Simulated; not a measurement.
In the unnamed program at the PBE level (PAW), ZrN in the rock salt structure (Fm-3m) relaxes to a = 4.595 Å. Zr has 6 nearest neighbours from 2.30 Å (octahedral); N has 6 nearest neighbours from 2.30 Å (octahedral). Against the elements it lies at -1.72 eV/atom, with no fitted shifts.

Electronic character: metallic (no gap).

Measured, for comparison: ΔH_f (eV/atom) -1.89 [room temperature; 298 K; as given in Rico Friedrich, Stefano Curtarolo, The Journal of Chemical Physics (2024), arXiv:2310.18187] against -1.72. The calculation is for a static lattice.

Symmetry was held in the PBE relaxation. No spin polarisation was allowed. With an odd number of electrons in the cell and no spin polarisation, the count alone makes it a metal. The references are the lowest solids computed at this level, not always the standard phases (solids in place of the gases). Scalar-relativistic: spin–orbit coupling is off unless named, which matters more the heavier the elements.

Potentials: the later of the program's two PAW sets.
